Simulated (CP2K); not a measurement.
**CH4O (methanol) at wB97X/def2-TZVP**

What is the vertical ionisation energy of CH4O (methanol) at wB97X/def2-TZVP? 

Program for the calculation: CP2K 2026.2.

1 further run of the same task is left out (set aside as unsound or not needed).

**The experiment to reproduce.**

From NIST CCCBDB, for the gas: vertical ionisation energy 10.96 eV; dipole moment 1.7 D.

How close the calculation comes is told below.

## Step 1: The structure to begin with

CH4O: 6 atoms, total charge 0, spin state singlet. SMILES: `CO`. Geometry: relaxed at PBE0-D4/def2-TZVP.

Bond lengths: C1–O2 1.409 Å, C1–H3 1.090 Å, C1–H4 1.097 Å, C1–H5 1.097 Å, O2–H6 0.959 Å. Angles: C1–O2–H6 108.5°, O2–C1–H3 107.0°, O2–C1–H4 112.4°, O2–C1–H5 112.4°, H3–C1–H4 108.1°, H3–C1–H5 108.1°, H4–C1–H5 108.6°.

## Step 2: The energy at wB97X/def2-TZVP

Contents of run.inp:

```
&GLOBAL
  PROJECT run
  RUN_TYPE ENERGY
  PRINT_LEVEL MEDIUM
&END GLOBAL
&FORCE_EVAL
  METHOD QUICKSTEP
  &DFT
    BASIS_SET_FILE_NAME ./def2_tzvp.basis
    POTENTIAL_FILE_NAME POTENTIAL
    CHARGE 0
    MULTIPLICITY 1
    ! Quickstep
    &QS
      METHOD GAPW
      EPS_DEFAULT 1.0E-10
    &END QS
    &MGRID
      CUTOFF 280
      REL_CUTOFF 50
      NGRIDS 4
    &END MGRID
    &POISSON
      PERIODIC NONE
      POISSON_SOLVER MULTIPOLE
    &END POISSON
    &SCF
      SCF_GUESS ATOMIC
      EPS_SCF 1.0E-07
      MAX_SCF 150
      ADDED_MOS 5
      &DIAGONALIZATION
        ALGORITHM STANDARD
      &END DIAGONALIZATION
      &MIXING
        METHOD DIRECT_P_MIXING
        ALPHA 0.4
      &END MIXING
    &END SCF
    ! functional
    &XC
      &XC_FUNCTIONAL
        &HYB_GGA_XC_WB97X
        &END HYB_GGA_XC_WB97X
      &END XC_FUNCTIONAL
      ! exact exchange
      &HF
        FRACTION 1.0
        &SCREENING
          EPS_SCHWARZ 1.0E-10
          SCREEN_ON_INITIAL_P F
        &END SCREENING
        &INTERACTION_POTENTIAL
          POTENTIAL_TYPE MIX_CL
          SCALE_COULOMB 0.157706
          SCALE_LONGRANGE 0.842294
          OMEGA 0.3
        &END INTERACTION_POTENTIAL
        &MEMORY
          MAX_MEMORY 1050
        &END MEMORY
      &END HF
    &END XC
    ! extra output
    &PRINT
      &MOMENTS
        PERIODIC F
        REFERENCE COM
        MAX_MOMENT 1
      &END MOMENTS
      &MO ON
        ENERGIES T
        OCCUPATION_NUMBERS T
        NDIGITS 6
        &EACH
          QS_SCF 0
        &END EACH
        ADD_LAST NUMERIC
      &END MO
      &LOWDIN ON
      &END LOWDIN
      &HIRSHFELD OFF
      &END HIRSHFELD
      &MO_MOLDEN ON
        NDIGITS 8
      &END MO_MOLDEN
    &END PRINT
  &END DFT
  ! structure
  &SUBSYS
    &CELL
      ABC [angstrom] 8.7 9 9.2
      PERIODIC NONE
    &END CELL
    &COORD
      C     -0.088400    -0.207400    -0.275700
      O     -0.165000     0.316500     1.030100
      H     -0.864700    -0.968400    -0.360900
      H      0.878800    -0.683600    -0.479200
      H     -0.272700     0.554400    -1.043400
      H      0.512100     0.988500     1.129100
    &END COORD
    &TOPOLOGY
      &CENTER_COORDINATES
      &END CENTER_COORDINATES
    &END TOPOLOGY
    &KIND C
      BASIS_SET def2-TZVP
      POTENTIAL ALL
      LEBEDEV_GRID 194
      RADIAL_GRID 100
    &END KIND
    &KIND O
      BASIS_SET def2-TZVP
      POTENTIAL ALL
      LEBEDEV_GRID 194
      RADIAL_GRID 100
    &END KIND
    &KIND H
      BASIS_SET def2-TZVP
      POTENTIAL ALL
      LEBEDEV_GRID 194
      RADIAL_GRID 100
    &END KIND
  &END SUBSYS
&END FORCE_EVAL
```

Started as:

```sh
$ OMP_NUM_THREADS=1 cp2k.psmp -i run.inp -o run.out
```

Standard output:

```text
CP2K| version string:                                       CP2K version 2026.2
[...]
 GLOBAL| Method name                                                        CP2K
[...]
 GLOBAL| Run type                                                         ENERGY
[...]
 DFT| Spin restricted Kohn-Sham (RKS) calculation                            RKS
 DFT| Multiplicity                                                             1
[...]
 DFT| Charge                                                                   0
[...]
 FUNCTIONAL| HYB_GGA_XC_WB97X:
[...]
 QS| Method:                                                                GAPW
[...]
 QS| Density cutoff [a.u.]:                                                140.0
[...]
 QS| Relative density cutoff [a.u.]:                                        25.0
[...]
                             - Atoms:                                          6
[...]
                             - Spherical basis functions:                     86
[...]
 Number of electrons:                                                         18
[...]
     1 P_Mix/Diag. 0.40E+00    3.6     0.32441986      -116.0166000271 -1.16E+02
[...]
    16 DIIS/Diag.  0.58E-07    0.9     0.00000002      -115.7382751579 -1.99E-13
  *** SCF run converged in    16 steps ***
[...]
  Overlap energy of the core charge distribution:               0.00000239118664
  Self energy of the core charge distribution:               -107.66476268239731
  Core Hamiltonian energy:                                    -11.58983268310950
  Hartree energy:                                              31.90611223289292
  Exchange-correlation energy:                                 -3.58100936480303
  Hartree-Fock Exchange energy:                                -4.72505403463050
[...]
                     Mulliken Population Analysis
 #  Atom  Element  Kind  Atomic population                           Net charge
       1     C        1          6.140017                             -0.140017
       2     O        2          8.478868                             -0.478868
       3     H        3          0.886176                              0.113824
       4     H        3          0.904155                              0.095845
       5     H        3          0.903782                              0.096218
       6     H        3          0.687002                              0.312998
 # Total charge                             18.000000                 -0.000000
[...]
  Dipole moment [Debye]
    X=  0.1158869E+01 Y=  0.5426672E+00 Z= -0.1160825E+01  Total=      1.7277094
 ENERGY| Total FORCE_EVAL ( QS ) energy [hartree]           -115.738275157852939
[...]
```

Wall time 18 s (1 thread of Intel Xeon 6975P-C (Granite Rapids), shared host); peak memory 0.55 GiB.

## Step 3: The doublet cation at the same level

Contents of job.inp:

```
&GLOBAL
  PROJECT_NAME job
  RUN_TYPE ENERGY
  PRINT_LEVEL MEDIUM
&END GLOBAL

&FORCE_EVAL
  METHOD QUICKSTEP
  &DFT
    BASIS_SET_FILE_NAME ./def2_tzvp.basis
    POTENTIAL_FILE_NAME POTENTIAL
    CHARGE 1
    MULTIPLICITY 2
    UNRESTRICTED_KOHN_SHAM T
    &QS
      METHOD GAPW
      EPS_DEFAULT 1.0E-10
    &END QS
    &MGRID
      CUTOFF 280
      REL_CUTOFF 50
      NGRIDS 4
    &END MGRID
    &POISSON
      PERIODIC NONE
      POISSON_SOLVER MULTIPOLE
    &END POISSON
    &SCF
      SCF_GUESS ATOMIC
      EPS_SCF 1.0E-06
      MAX_SCF 30
      &OT ON
        MINIMIZER CG
        PRECONDITIONER FULL_SINGLE_INVERSE
      &END OT
      &OUTER_SCF
        EPS_SCF 1.0E-06
        MAX_SCF 8
      &END OUTER_SCF
    &END SCF
    &XC
      &XC_FUNCTIONAL
        &HYB_GGA_XC_WB97X
        &END HYB_GGA_XC_WB97X
      &END XC_FUNCTIONAL
      &HF
        FRACTION 1.0
        &SCREENING
          EPS_SCHWARZ 1.0E-10
          SCREEN_ON_INITIAL_P F
        &END SCREENING
        &INTERACTION_POTENTIAL
          POTENTIAL_TYPE MIX_CL
          SCALE_COULOMB 0.157706
          SCALE_LONGRANGE 0.842294
          OMEGA 0.3
        &END INTERACTION_POTENTIAL
        &MEMORY
          MAX_MEMORY 1050
        &END MEMORY
      &END HF
    &END XC
    &PRINT
      &MOMENTS
        PERIODIC F
        REFERENCE COM
        MAX_MOMENT 1
      &END MOMENTS
      &MO_CUBES
        NLUMO 3
        NHOMO -1
        WRITE_CUBE F
      &END MO_CUBES
      &LOWDIN ON
      &END LOWDIN
      &HIRSHFELD OFF
      &END HIRSHFELD
      &MO_MOLDEN ON
        NDIGITS 8
        NLUMO 3
      &END MO_MOLDEN
    &END PRINT
  &END DFT
  &SUBSYS
    &CELL
      ABC [angstrom] 8.7 9 9.2
      PERIODIC NONE
    &END CELL
    &COORD
      C      4.254550     4.282550     4.281450
      O      4.177950     4.806450     5.587250
      H      3.478250     3.521550     4.196250
      H      5.221750     3.806350     4.077950
      H      4.070250     5.044350     3.513750
      H      4.855050     5.478450     5.686250
    &END COORD
    &KIND C
      BASIS_SET def2-TZVP
      POTENTIAL ALL
      LEBEDEV_GRID 194
      RADIAL_GRID 100
    &END KIND
    &KIND O
      BASIS_SET def2-TZVP
      POTENTIAL ALL
      LEBEDEV_GRID 194
      RADIAL_GRID 100
    &END KIND
    &KIND H
      BASIS_SET def2-TZVP
      POTENTIAL ALL
      LEBEDEV_GRID 194
      RADIAL_GRID 100
    &END KIND
  &END SUBSYS
&END FORCE_EVAL
```

Started as:

```sh
$ OMP_NUM_THREADS=1 cp2k.psmp -i job.inp > job.out 2>&1
```

Standard output:

```text
CP2K| version string:                                       CP2K version 2026.2
[...]
 GLOBAL| Method name                                                        CP2K
[...]
 GLOBAL| Run type                                                         ENERGY
[...]
 DFT| Spin unrestricted (spin-polarized) Kohn-Sham calculation               UKS
 DFT| Multiplicity                                                             2
[...]
 DFT| Charge                                                                   1
[...]
 FUNCTIONAL| HYB_GGA_XC_WB97X:
[...]
 QS| Method:                                                                GAPW
[...]
 QS| Density cutoff [a.u.]:                                                140.0
[...]
 QS| Relative density cutoff [a.u.]:                                        25.0
[...]
                             - Atoms:                                          6
[...]
                             - Spherical basis functions:                     86
[...]
 Number of electrons:                                                          9
[...]
     1 OT CG       0.80E-01    4.5     0.39352367       -95.5465741062 -9.55E+01
[...]
    16 OT CG       0.31E-01    1.6     0.00000087      -115.3376190760 -3.17E-11
  *** SCF run converged in    16 steps ***
[...]
  Overlap energy of the core charge distribution:               0.00000239118664
  Self energy of the core charge distribution:               -107.66476268239731
  Core Hamiltonian energy:                                    -12.04553491320448
  Hartree energy:                                              32.51348097495070
  Exchange-correlation energy:                                 -3.40708526658158
  Hartree-Fock Exchange energy:                                -4.54728132731870
[...]
                     Mulliken Population Analysis
 #  Atom  Element  Kind  Atomic population (alpha,beta) Net charge  Spin moment
       1     C        1         3.131057     3.103152    -0.234209     0.027905
       2     O        2         4.379393     3.589173     0.031434     0.790221
       3     H        3         0.386309     0.387142     0.226549    -0.000833
       4     H        3         0.410648     0.312248     0.277105     0.098400
       5     H        3         0.410710     0.311722     0.277568     0.098988
       6     H        3         0.281883     0.296563     0.421553    -0.014680
 # Total charge and spin        9.000000     8.000000     1.000000     1.000000
[...]
  Dipole moment [Debye]
    X=  0.1523148E+01 Y=  0.8317481E+00 Z= -0.1272938E+01  Total=      2.1522441
[...]
 HOMO - LUMO gap [eV] :    9.360026
 ENERGY| Total FORCE_EVAL ( QS ) energy [hartree]           -115.337619076002184
[...]
```

Wall time 4.6 min (1 thread of Intel Xeon 6975P-C (Granite Rapids), shared host); peak memory 0.65 GiB.

## Step 4: Outcome

At wB97X/def2-TZVP:

```
                                          quantity          value
                        singlet CH4O: total energy  -115.73828 Eh
                       singlet CH4O: dipole moment         1.73 D
                         singlet CH4O: HOMO energy      -10.41 eV
                         singlet CH4O: LUMO energy        3.29 eV
                       singlet CH4O: HOMO–LUMO gap       13.70 eV
                      doublet cation: total energy  -115.33762 Eh
doublet cation: HOMO energy (highest over α and β)      -20.72 eV
 doublet cation: LUMO energy (lowest over α and β)      -11.36 eV
                              doublet cation: ⟨S²⟩          0.755
vertical ionisation energy (to the doublet cation)      10.902 eV
```

What this shows: The vertical ionisation energy comes to 10.90 eV (1052 kJ/mol). −ε(HOMO) before ionisation, 10.41 eV, is 0.49 eV below this ionisation energy. The measured vertical value is 10.96 eV (NIST CCCBDB): this level is 0.06 eV (0.5 %) too low. At wB97X/def2-TZVP: The measured dipole moment is 1.70 D (NIST CCCBDB); the computed value is 0.03 D (1.6 %) too high.
